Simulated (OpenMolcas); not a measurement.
# CH6Si (methylsilane) at SPW92/6-31G

Aim: the vertical singlet–triplet gap of CH6Si (methylsilane) at SPW92/6-31G, from 2 runs. 

The calculation is run with OpenMolcas 26.06.

8 further runs of the same task are left out: 8 set aside as unsound or not needed.

**Experimental background.**

NIST CCCBDB quotes, for the gas: dipole moment 0.74 D.

The runs below are set against these values where they give the same quantity.

## (1) Starting point

CH6Si has 8 atoms, charge 0, and is taken as a singlet. SMILES: `C[SiH3]`. Geometry: relaxed at PBE0-D4/def2-TZVP.

Bond lengths: C1–Si2 1.871 Å, C1–H3 1.092 Å, C1–H4 1.092 Å, C1–H5 1.092 Å, Si2–H6 1.488 Å, Si2–H7 1.488 Å, Si2–H8 1.488 Å. Some angles: C1–Si2–H6 110.7°, C1–Si2–H7 110.7°, C1–Si2–H8 110.7°, Si2–C1–H3 110.8°, Si2–C1–H4 110.8°, Si2–C1–H5 110.8°, H6–Si2–H7 108.2°, H6–Si2–H8 108.2°, H7–Si2–H8 108.2°, H3–C1–H4 108.1°.

## (2) Energy and forces at SPW92/6-31G

Contents of input.xyz:

```xyz
8

C     -0.181500     0.239740    -0.940300
Si     0.162420    -0.214550     0.841500
H     -1.240470     0.112510    -1.175580
H      0.395470    -0.391420    -1.619800
H      0.086600     1.280720    -1.133860
H     -0.624960     0.646220     1.765390
H      1.605560    -0.040010     1.159870
H     -0.203110    -1.633210     1.102780
```

Contents of job.inp:

```
>>> EXPORT MOLCAS_PRINT=2

&GATEWAY
  BasLib
  $CurrDir
  Coord
  input.xyz
  Basis
  6-31G
  Group
  NoSym

&SEWARD

&SCF
  KSDFT
  2
  1.0 LDA_X
  1.0 LDA_C_PW
  Thresholds
  1e-06 0.001 0.001 0.01
  PrOrbitals
  0

&ALASKA
```

The basis set 6-31G is read from a file made from the Basis Set Exchange's data (not shown).

The run is started by

```console
$ export MOLCAS_MEM=1860
$ pymolcas job.inp > job.log
```

The program printed:

```text
--- Start Module: gateway ---
[...]
--- Stop Module: gateway /rc=_RC_ALL_IS_WELL_ ---
[...]
      Basis functions           34
[...]
--- Start Module: scf ---
[...]
       Convergence after   7 Iterations
[...]
::    Total KS-DFT energy                            -329.5491530291
[...]
      Total spin, S                                     0.0000000000
[...]
      Total electronic charge=   26.000000
      Total            charge=   -0.000000
[...]
      Dipole Moment (debye):
      Origin of the operator (angstrom)=    0.0518   -0.0685    0.2685
                   X= -1.5240E-01               Y=  2.0136E-01               Z= -7.8974E-01           Total=  8.2913E-01
      Quadrupole Moment (debye*angstrom):
[...]
--- Stop Module: scf /rc=_RC_ALL_IS_WELL_ ---
[...]
--- Start Module: alaska ---
[...]
 *              Molecular gradients               *
 **************************************************
  Irreducible representation: a
 ------------------------------------------------------------------------------------------
                              X                       Y                       Z
 ------------------------------------------------------------------------------------------
  C1                4.16033359255996E-04   -5.45896087465803E-04    2.16519309437935E-03
  SI2               3.03914999689514E-04   -3.92828309751625E-04    1.57994634932379E-03
  H3                7.57126860010215E-03    9.31088893880549E-04    1.59198070853128E-03
  H4               -4.15404847835821E-03    4.54278564473332E-03    4.77019484238728E-03
  H5               -1.93964006593961E-03   -7.43204304323708E-03    1.28826128069959E-03
  H6                4.98248690584635E-03   -5.42904810980183E-03   -6.51958913269768E-03
  H7               -9.43494453059301E-03   -9.86227646943727E-04   -2.60547798980026E-03
  H8                2.25492920998993E-03    9.31216865857998E-03   -2.27050915282800E-03
[...]
--- Stop Module: alaska /rc=_RC_ALL_IS_WELL_ ---
[...]
```

Run time: 3.6 s. Hardware: 1 thread of Arm Neoverse V2, shared host; peak memory 0.37 GiB.

## (3) The triplet at the same level

input.xyz is that of step 2.

Contents of job.input:

```
* CH6Si Kohn-Sham DFT
>>> EXPORT MOLCAS_PRINT=2

&gateway
  baslib = $CurrDir
  coord = input.xyz
  basis = 6-31G
  group = NoSym

&seward

&scf
  uhf
  spin = 3
  ksdft = 2
  1.0 LDA_X
  1.0 LDA_C_PW
  thresholds = 1e-06 0.001 0.001 0.01
  prorbitals = 0

&alaska
```

The basis set 6-31G is read from a file made from the Basis Set Exchange's data (not shown).

The run is started by

```console
$ export MOLCAS_MEM=1860
$ pymolcas job.input > job.log
```

The program printed:

```text
--- Start Module: gateway ---
[...]
--- Stop Module: gateway /rc=_RC_ALL_IS_WELL_ ---
[...]
      Basis functions           34
[...]
--- Start Module: scf ---
[...]
       Convergence after  34 Iterations
[...]
::    Total KS-DFT energy                            -329.2429081830
[...]
      Total spin, S                                     1.0004190673
[...]
      Total electronic charge=   26.000000
      Total            charge=   -0.000000
[...]
      Dipole Moment (debye):
      Origin of the operator (angstrom)=    0.0518   -0.0685    0.2685
                   X=  1.7519E+00               Y= -2.0188E+00               Z=  1.5150E+00           Total=  3.0724E+00
      Quadrupole Moment (debye*angstrom):
[...]
--- Stop Module: scf /rc=_RC_ALL_IS_WELL_ ---
[...]
--- Start Module: alaska ---
[...]
 *              Molecular gradients               *
 **************************************************
  Irreducible representation: a
 ------------------------------------------------------------------------------------------
                              X                       Y                       Z
 ------------------------------------------------------------------------------------------
  C1               -3.17232558756764E-03    3.65385902474480E-03   -4.43462562152641E-03
  SI2               2.23701519663371E-02   -2.48653359228663E-02   -6.52441224157174E-03
  H3                2.49108762815844E-02    1.44465463939347E-03    2.02027223929013E-03
  H4               -1.27800639806834E-02    1.40852898798609E-02    1.16588121172785E-02
  H5               -4.62870088504608E-03   -2.44737046516939E-02    1.07469728139098E-03
  H6                8.74494295789163E-03   -9.78335715111078E-03   -4.72034377808184E-03
  H7               -2.47800582592448E-02    1.37719803956743E-02    2.61564400979575E-04
  H8               -1.06648224932678E-02    2.61666137860019E-02    6.64035602238822E-04
[...]
--- Stop Module: alaska /rc=_RC_ALL_IS_WELL_ ---
[...]
```

Wall time 8.1 s (1 thread of Arm Neoverse V2, shared host); peak memory 0.37 GiB.

## (4) What came out

At SPW92/6-31G:

```
                                        quantity          value
                           singlet: total energy  -329.54915 Eh
                          singlet: dipole moment         0.83 D
                            singlet: HOMO energy       -7.93 eV
                            singlet: LUMO energy        0.52 eV
                          singlet: HOMO–LUMO gap        8.45 eV
               singlet: largest force on an atom     0.506 eV/Å
                           triplet: total energy  -329.24291 Eh
                          triplet: dipole moment         3.07 D
     triplet: HOMO energy (highest over α and β)       -0.67 eV
                                   triplet: ⟨S²⟩          2.001
               triplet: largest force on an atom     1.752 eV/Å
vertical energy of the triplet above the singlet       8.333 eV
```

What this shows: At this shape the triplet lies 8.33 eV (192 kcal/mol) above the singlet. The largest force (singlet) is 0.51 eV/Å: the shape isn't a stationary point for this species at this level. Mulliken charges (singlet) run from -0.77 on C1 to +0.33 on Si2. At SPW92/6-31G: The measured dipole moment is 0.74 D (NIST CCCBDB); the computed value is 0.09 D (12 %) too high. Mulliken charges (triplet) run from -0.95 on C1 to +0.27 on H7; they depend strongly on the basis.
